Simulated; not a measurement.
TiN (rock salt, Fm-3m), DFT-r²SCAN with PAW potentials, all energies at zero smearing, with the estimated change up to a 700 eV cutoff added, with one set of potentials and settings (totals compare only within such a set). Cell of 2 atoms (1 Ti, 1 N): -2893.090 eV.

```csv
element,reference phase,E (eV/atom)
Ti,"P6/mmm, 3 atoms in the cell",-2504.3896
N,"Pa-3, 8 atoms in the cell",-384.8315
```

Formation energy per atom, worked out: (-2893.090 − 1×(-2504.3896) − 1×(-384.8315))/2 = -1.934 eV/atom (-187 kJ per mol of atoms), at 0 K, without zero-point energy or fitted corrections.

Measured, for comparison: ΔH_f (eV/atom) -1.75 [room temperature; 298 K; sources disagree; as given in Rico Friedrich, Stefano Curtarolo, The Journal of Chemical Physics (2024), arXiv:2310.18187] against -1.93. The calculation is for a static lattice.

The r²SCAN relaxation kept the symmetry of its start. No spin polarisation was allowed. The volume moved by -36 % from the start of the relaxation. The references are the lowest solids computed at this level, not always the standard phases (solids in place of the gases).

Potentials: the later of the program's two PAW sets.
